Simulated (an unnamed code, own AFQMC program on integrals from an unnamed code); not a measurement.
# CHAl (singlet): quantum Monte Carlo beside coupled cluster, 6-31G, part 3 of 4

unnamed code, Gaussian basis, and an in-house AFQMC program on its integrals; all values are calculated; 6-31G, frozen cores.

## 24. Phaseless AFQMC, CISD trial on RHF (settings varied)

It reads the integrals that the CCSD(T) run on this determinant wrote.

Started as:

```bash
$ afqmc ham --method phaseless --trial cisd --walkers 80 --populations 1 --least-time 40 --time-step 0.01 --steps-per-block 5 --equilibration-blocks 60 --max-blocks 1200 --target-error 0.00068 --factor-cut 1e-05 --seed 3778 --release-times 0.2,0.4 --release-step 0.05 --release-every 20 --taylor-order 4
```

Standard output:

```text
orbitals 18  electrons 4 4  factors 103 of 297
reference energy -280.06288847 Eh
CCSD correlation -0.14020584 Eh in 17 cycles, weight of the determinant in the CISD state 0.8507
energy of the start -280.203094 Eh
 block  time / (1/Eh)  mean weight  energy / Eh
     1     0.050  0.9990  -280.202466
     2     0.100  0.9982  -280.202102
     3     0.150  0.9994  -280.201915
     4     0.200  1.0019  -280.201800
     5     0.250  0.9984  -280.201758
     6     0.300  0.9995  -280.201697
     7     0.350  0.9994  -280.201680
     8     0.400  1.0015  -280.201621
     9     0.450  0.9993  -280.201934
    10     0.500  1.0006  -280.202644
    32     1.600  0.9978  -280.205427
    63     3.150  1.0011  -280.215272
    94     4.700  0.9980  -280.202835
   125     6.250  0.9988  -280.207682
   156     7.800  0.9981  -280.211860
   187     9.350  1.0003  -280.208791
   218    10.900  1.0013  -280.204013
   249    12.450  1.0002  -280.207246
   280    14.000  1.0002  -280.211901
   311    15.550  0.9989  -280.201394
   342    17.100  0.9995  -280.214271
   373    18.650  0.9997  -280.209738
   404    20.200  0.9991  -280.215177
   435    21.750  0.9988  -280.210862
   466    23.300  1.0016  -280.215161
   497    24.850  0.9984  -280.202929
   528    26.400  0.9982  -280.208778
   559    27.950  0.9993  -280.213880
   590    29.500  0.9995  -280.214161
   621    31.050  0.9993  -280.206565
   652    32.600  0.9982  -280.206665
   683    34.150  0.9985  -280.218982
   714    35.700  0.9999  -280.213815
   745    37.250  1.0043  -280.218451
   776    38.800  0.9984  -280.207347
   807    40.350  1.0005  -280.208286
   838    41.900  0.9999  -280.214139
   869    43.450  0.9992  -280.208565
   900    45.000  0.9981  -280.202502
   931    46.550  1.0009  -280.201596
   962    48.100  1.0005  -280.206174
   993    49.650  1.0020  -280.209791
  1024    51.200  1.0040  -280.215162
  1055    52.750  1.0043  -280.213688
  1086    54.300  1.0004  -280.207309
  1117    55.850  1.0000  -280.207705
  1148    57.400  1.0031  -280.199231
  1179    58.950  0.9966  -280.200901
  1210    60.500  0.9988  -280.202288
  1241    62.050  0.9980  -280.205140
blocks merged  error / Eh  count
     1  0.000180  1200
     2  0.000245  600
     4  0.000332  300
     8  0.000437  150
    16  0.000571  75
    32  0.000754  37
    64  0.000964  18
   128  0.001042  9
released: time / (1/Eh)  energy / Eh  error  mean overlap
  0.20  -280.209994  0.000885  1.0053
  0.40  -280.210221  0.000858  0.9987
energy -280.210158 +/- 0.000964 Eh
```

Hardware: 1 thread of Intel Xeon Platinum 8488C (Sapphire Rapids), shared host.

Energy -7624.9068 ± 0.0262 eV. The run doesn't count as converged. Caveats: constraint bias not in the error; error not settled.

## 25. Phaseless AFQMC, CISD trial on RHF (settings varied)

It reads the integrals that the CCSD(T) run on this determinant wrote.

Started as:

```bash
$ afqmc ham --method phaseless --trial cisd --walkers 160 --populations 1 --least-time 40 --time-step 0.02 --steps-per-block 10 --equilibration-blocks 15 --max-blocks 300 --target-error 0.00068 --factor-cut 1e-06 --seed 2000 --release-times 0.3,0.6,0.9,1.2 --release-step 0.1 --release-every 5 --taylor-order 6
```

Standard output:

```text
orbitals 18  electrons 4 4  factors 122 of 297
reference energy -280.06288847 Eh
CCSD correlation -0.14020580 Eh in 17 cycles, weight of the determinant in the CISD state 0.8507
energy of the start -280.203094 Eh
 block  time / (1/Eh)  mean weight  energy / Eh
     1     0.200  0.9979  -280.201726
     2     0.400  1.0009  -280.201321
     3     0.600  0.9981  -280.201923
     4     0.800  1.0010  -280.202589
     5     1.000  0.9983  -280.204047
     6     1.200  0.9993  -280.206396
     7     1.400  0.9983  -280.205894
     8     1.600  1.0012  -280.206961
     9     1.800  1.0000  -280.206537
    10     2.000  1.0002  -280.205480
    11     2.200  0.9992  -280.203818
    16     3.200  1.0004  -280.206394
    21     4.200  1.0007  -280.208625
    26     5.200  0.9999  -280.207994
    31     6.200  0.9979  -280.207292
    36     7.200  1.0041  -280.215731
    41     8.200  0.9985  -280.212328
    46     9.200  1.0014  -280.217607
    51    10.200  1.0071  -280.211545
    56    11.200  0.9983  -280.210554
    61    12.200  0.9964  -280.211185
    66    13.200  0.9939  -280.206445
    71    14.200  0.9942  -280.211950
    76    15.200  1.0000  -280.207922
    81    16.200  0.9980  -280.213144
    86    17.200  0.9987  -280.217867
    91    18.200  0.9959  -280.208265
    96    19.200  1.0025  -280.207975
   101    20.200  1.0005  -280.207306
   106    21.200  0.9972  -280.206662
   111    22.200  0.9993  -280.207782
   116    23.200  0.9997  -280.207218
   121    24.200  1.0018  -280.207955
   126    25.200  0.9974  -280.213179
   131    26.200  1.0018  -280.207394
   136    27.200  1.0044  -280.205266
   141    28.200  0.9988  -280.205996
   146    29.200  1.0020  -280.214756
   151    30.200  0.9983  -280.212137
   156    31.200  0.9937  -280.213173
   161    32.200  0.9893  -280.209364
   166    33.200  1.0055  -280.212494
   171    34.200  1.0000  -280.209280
   176    35.200  0.9949  -280.210597
   181    36.200  0.9943  -280.209183
   186    37.200  1.0017  -280.207429
   191    38.200  1.0002  -280.210059
   196    39.200  1.0001  -280.207626
   201    40.200  1.0026  -280.208814
   206    41.200  0.9995  -280.208948
   211    42.200  1.0014  -280.208504
blocks merged  error / Eh  count
     1  0.000245  200
     2  0.000296  100
     4  0.000321  50
     8  0.000373  25
    16  0.000428  12
released: time / (1/Eh)  energy / Eh  error  mean overlap
  0.30  -280.211229  0.000627  0.9900
  0.60  -280.211786  0.000532  0.9789
  0.90  -280.211587  0.000678  0.9755
  1.20  -280.211470  0.000681  0.9808
energy -280.209715 +/- 0.000373 Eh
```

Hardware: 1 thread of Intel Xeon Platinum 8488C (Sapphire Rapids), shared host.

Energy -7624.8948 ± 0.0102 eV. Caveats: constraint bias not in the error.

## 26. UHF

File in.yaml:

```yaml
crystal:
  periodic: [false, false, false]
  atoms:
    - {symbol: Al, position_ang: [0.000000, 0.000000, 0.110806]}
    - {symbol: C, position_ang: [0.000000, 0.000000, -1.812723]}
    - {symbol: H, position_ang: [0.000000, 0.000000, 1.701917]}
basis:
  gaussian: {orbitals: 6-31G}
magnetization: {spin_polarized: true, initial_magnetization: 0}
hamiltonian: {xc: hf}
output: {orbitals: {seedname: orbitals}}
```

Started as:

```bash
$ dft run in.yaml --threads 1 --pin off --events-out ev --progress --plain --max-ram 1843MiB
```

Standard output, cut to the lines that bear on the results:

```text
Functional definition: HF
  name "HF"
  cite "Fock, Z. Phys. 61, 126 (1930) doi:10.1007/BF01340294"
  parent pbe
[...]
297 factors; integrals over basis functions are off by at most 1.3e-4 eV
[...]
mean field -7621.84487255 eV, -280.0976327943 hartree, gradient 3.8e-6 eV, S^2 1.000001; 14 other end points of the search recorded, 0 dependent functions left out
reference -7621.84487255 eV, -280.0976327943 hartree; 10, 10 occupied and 14, 14 virtual orbitals, 297 factors
Total energy: -7621.84487255 eV, -280.0976327943 hartree
```

Wall time 1.1 s (1 thread of Intel Xeon Platinum 8488C (Sapphire Rapids), shared host).

From the report: ⟨S²⟩ of the determinant 1.000 (pure singlet: 0.00). The determinant is far from a pure spin state, so its energy mixes those of several spin states (harmless only where they are near-degenerate, as at dissociation).

## 27. CCSD(T) on UHF

in.yaml: that of step 26 with these lines changed.

```diff
@@ -9,3 +9,2 @@
 magnetization: {spin_polarized: true, initial_magnetization: 0}
-hamiltonian: {xc: hf}
-output: {orbitals: {seedname: orbitals}}
+correlation: {method: ccsd_t, electrons: outside_noble_gas, hamiltonian_folder: ham}
```

Launched as before.

Standard output, cut to the lines that bear on the results:

```text
Functional definition: HF
  name "HF"
  cite "Fock, Z. Phys. 61, 126 (1930) doi:10.1007/BF01340294"
  parent pbe
[...]
297 factors; integrals over basis functions are off by at most 1.3e-4 eV
[...]
mean field -7621.84487255 eV, -280.0976327943 hartree, gradient 2.6e-6 eV, S^2 1.000001; 39 other end points of the search recorded, 0 dependent functions left out
determinant -7621.84487255 eV, -280.0976327943 hartree, with singles and doubles -7625.20800934 eV, -280.2212257915 hartree
[...]
reference -7621.84487255 eV, -280.0976327943 hartree; 4, 4 occupied and 14, 14 virtual orbitals, 297 factors
second order -2.66137308 eV of doubles, -0.00000000 eV of singles
cycle   1  -3.41542319 eV  change    2.4e-7 eV  update   4.5e-6
perturbative correction -0.23319068 eV, -0.0085695993 hartree
WARN: the results are in doubt because among natural orbitals full CI differs from the method by +0.570 eV
Total energy: -7625.49348641 eV, -280.2317168806 hartree
In doubt: among natural orbitals full CI differs from the method by +0.570 eV
```

It took 11 s on 1 thread of Intel Xeon Platinum 8488C (Sapphire Rapids), shared host.

From the report: ⟨S²⟩ of the determinant 1.000 (pure singlet: 0.00); correlation -3.6486 eV; T1 0.038; largest double amplitude 0.14. The determinant is far from a pure spin state, so its energy mixes those of several spin states (harmless only where they are near-degenerate, as at dissociation). The program marks this result as in doubt; its last lines say why.

This run also writes the integrals to the folder ham.

## 28. CCSDT(Q) on UHF

in.yaml: that of step 27 with these lines changed.

```diff
@@ -9,2 +9,2 @@
 magnetization: {spin_polarized: true, initial_magnetization: 0}
-correlation: {method: ccsd_t, electrons: outside_noble_gas, hamiltonian_folder: ham}
+correlation: {method: ccsdt_q, electrons: outside_noble_gas}
```

The command is unchanged.

Standard output, cut to the lines that bear on the results:

```text
Functional definition: HF
  name "HF"
  cite "Fock, Z. Phys. 61, 126 (1930) doi:10.1007/BF01340294"
  parent pbe
[...]
501 factors; integrals over basis functions are off by at most 1.2e-7 eV
[...]
mean field -7621.84497190 eV, -280.0976364452 hartree, gradient 1.6e-6 eV, S^2 1.000001; 39 other end points of the search recorded, 0 dependent functions left out
determinant -7621.84497190 eV, -280.0976364452 hartree, with singles and doubles -7625.20812316 eV, -280.2212299744 hartree
[...]
second order -2.66139574 eV of doubles, -0.00000000 eV of singles
cycle   1  -2.98410612 eV  change   -3.2e-1 eV  update   1.2e-1
[...]
cycle   2  -3.87399249 eV  change    7.7e-8 eV  update   9.0e-8
perturbative correction -0.08114058 eV, -0.0029818614 hartree
WARN: the results are in doubt because among natural orbitals full CI differs from the method by +0.790 eV
Total energy: -7625.80010497 eV, -280.2429849047 hartree
In doubt: among natural orbitals full CI differs from the method by +0.790 eV
```

Wall time 17 s (1 thread of Intel Xeon Platinum 8488C (Sapphire Rapids), shared host).

From the report: ⟨S²⟩ of the determinant 1.000 (pure singlet: 0.00); correlation -3.9551 eV; T1 0.031; largest double amplitude 0.51. The determinant is far from a pure spin state, so its energy mixes those of several spin states (harmless only where they are near-degenerate, as at dissociation). The program marks this result as in doubt; its last lines say why.

## 29. CCSDTQ on UHF

in.yaml: that of step 28 with these lines changed.

```diff
@@ -9,2 +9,2 @@
 magnetization: {spin_polarized: true, initial_magnetization: 0}
-correlation: {method: ccsdt_q, electrons: outside_noble_gas}
+correlation: {method: ccsdtq, electrons: outside_noble_gas}
```

Launched as before.

Standard output, cut to the lines that bear on the results:

```text
Functional definition: HF
  name "HF"
  cite "Fock, Z. Phys. 61, 126 (1930) doi:10.1007/BF01340294"
  parent pbe
[...]
501 factors; integrals over basis functions are off by at most 1.2e-7 eV
[...]
mean field -7621.84497190 eV, -280.0976364452 hartree, gradient 1.6e-6 eV, S^2 1.000001; 39 other end points of the search recorded, 0 dependent functions left out
determinant -7621.84497190 eV, -280.0976364452 hartree, with singles and doubles -7625.20812316 eV, -280.2212299744 hartree
[...]
reference -7621.84497190 eV, -280.0976364452 hartree; 4, 4 occupied and 14, 14 virtual orbitals, 501 factors
second order -2.66139574 eV of doubles, -0.00000000 eV of singles
cycle   1  -2.98410612 eV  change   -3.2e-1 eV  update   1.2e-1
[...]
cycle  31  -3.94310901 eV  change    4.0e-7 eV  update   5.3e-7
WARN: the results are in doubt because among natural orbitals full CI differs from the method by +0.789 eV
Total energy: -7625.78808091 eV, -280.2425430285 hartree
In doubt: among natural orbitals full CI differs from the method by +0.789 eV
```

It took 55 s on 1 thread of Intel Xeon Platinum 8488C (Sapphire Rapids), shared host; peak memory 0.25 GiB.

From the report: ⟨S²⟩ of the determinant 1.000 (pure singlet: 0.00); correlation -3.9431 eV; T1 0.030; largest double amplitude 0.59. The determinant is far from a pure spin state, so its energy mixes those of several spin states (harmless only where they are near-degenerate, as at dissociation). Mind the lines of doubt at the end of the log.

## 30. Phaseless AFQMC, CISD trial on UHF

It reads the integrals that the CCSD(T) run on this determinant wrote.

Started as:

```bash
$ afqmc ham --method phaseless --trial cisd --walkers 200 --populations 1 --least-time 40 --time-step 0.005 --steps-per-block 50 --equilibration-blocks 28 --max-blocks 300 --target-error 0.00034 --factor-cut 1e-05 --start spin_pure --seed 9470 --release-times 0.24,0.51,0.99,1.62,2.4 --release-step 0.03 --release-every 4 --taylor-order 6
```

Standard output:

```text
orbitals 18  electrons 4 4  factors 103 of 297
reference energy -280.09763279 Eh
CCSD correlation -0.12551410 Eh in 18 cycles, weight of the determinant in the CISD state 0.8216
energy of the start -280.244535 Eh
 block  time / (1/Eh)  mean weight  energy / Eh
     1     0.250  0.9993  -280.231101
     2     0.500  0.9999  -280.224074
     3     0.750  0.9993  -280.218301
     4     1.000  1.0002  -280.216036
     5     1.250  1.0001  -280.215177
     6     1.500  0.9995  -280.213171
     7     1.750  1.0003  -280.212366
     8     2.000  1.0005  -280.212683
     9     2.250  1.0002  -280.213010
    10     2.500  0.9997  -280.211366
    13     3.250  1.0005  -280.210806
    17     4.250  0.9999  -280.214069
    21     5.250  1.0001  -280.213492
    25     6.250  1.0000  -280.214524
    29     7.250  1.0001  -280.212679
    33     8.250  1.0002  -280.215593
    37     9.250  1.0004  -280.210099
    41    10.250  1.0002  -280.213517
    45    11.250  1.0001  -280.214307
    49    12.250  1.0000  -280.206869
    53    13.250  0.9999  -280.210696
    57    14.250  0.9998  -280.214515
    61    15.250  1.0010  -280.208575
    65    16.250  1.0009  -280.214375
    69    17.250  1.0016  -280.210221
    73    18.250  0.9995  -280.215694
    77    19.250  1.0003  -280.212568
    81    20.250  1.0008  -280.210987
    85    21.250  1.0003  -280.212224
    89    22.250  0.9997  -280.211685
    93    23.250  1.0000  -280.211334
    97    24.250  0.9985  -280.210744
   101    25.250  0.9999  -280.210575
   105    26.250  0.9989  -280.210323
   109    27.250  1.0009  -280.211595
   113    28.250  0.9999  -280.210220
   117    29.250  1.0011  -280.211093
   121    30.250  1.0006  -280.214693
   125    31.250  1.0005  -280.210642
   129    32.250  0.9998  -280.209434
   133    33.250  0.9991  -280.208774
   137    34.250  0.9960  -280.212831
   141    35.250  1.0000  -280.210486
   145    36.250  0.9992  -280.218743
   149    37.250  1.0002  -280.211701
   153    38.250  1.0000  -280.215578
   157    39.250  1.0014  -280.209755
   161    40.250  1.0001  -280.212118
   165    41.250  0.9996  -280.210949
   169    42.250  1.0009  -280.216050
   173    43.250  1.0003  -280.216169
   177    44.250  0.9998  -280.212517
   181    45.250  1.0007  -280.210977
   185    46.250  1.0000  -280.214971
blocks merged  error / Eh  count
     1  0.000210  160
     2  0.000235  80
     4  0.000278  40
     8  0.000290  20
    16  0.000244  10
released: time / (1/Eh)  energy / Eh  error  mean overlap
  0.24  -280.212832  0.000500  1.0019
  0.51  -280.213364  0.000585  1.0005
  0.99  -280.213663  0.000534  1.0075
  1.62  -280.213039  0.000408  1.0031
  2.40  -280.213927  0.000692  1.0116
energy -280.212183 +/- 0.000290 Eh
```

Energy -7624.9619 ± 0.0079 eV. Caveats: constraint bias not in the error; large difference.

(Part 3 of 4 ends here.)
